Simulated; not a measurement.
Mo (bcc (W type), Im-3m) is relaxed with PBEsol in a plane-wave PAW code. What lattice parameters of the conventional cell result?

a = 3.129 Å.

Measured, for comparison: a (Å) 3.141 [static lattice; 0 K; as given in Daniel Mejia-Rodriguez, S. B. Trickey, Physical review. B. (2018), arXiv:1807.09216] against 3.129. The calculation is for a static lattice.

The cell was relaxed with PBEsol under the symmetry of its start. No spin polarisation was allowed.

Potentials: the earlier of the program's two PAW sets. The files were generated under PBE; for other functionals the program regenerates the frozen cores, and for LDA and PBEsol the local potential too.
